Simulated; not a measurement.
### Question
CuCl (zinc blende, F-43m) is relaxed with plane-wave PAW LDA. What lattice parameters of the conventional cell result?

### Answer
a = 5.207 Å.

### Question
Is it a metal or does it have a gap at this level?

### Answer
A gap of 0.64 eV, direct.

Measured, for comparison: gap (eV) 3.39 [0 K or low temperature; 2 K; as given in arXiv:1206.3780] against 0.64; a (Å) 5.409 [0 K or low temperature; extrapolated to low temperature; as given in arXiv:1206.3780] against 5.207. The calculation is for a static lattice.

Symmetry was held in the LDA relaxation. No spin polarisation was allowed.

Potentials: the earlier of the program's two PAW sets. The files were generated under PBE; for other functionals the program regenerates the frozen cores, and for LDA and PBEsol the local potential too.
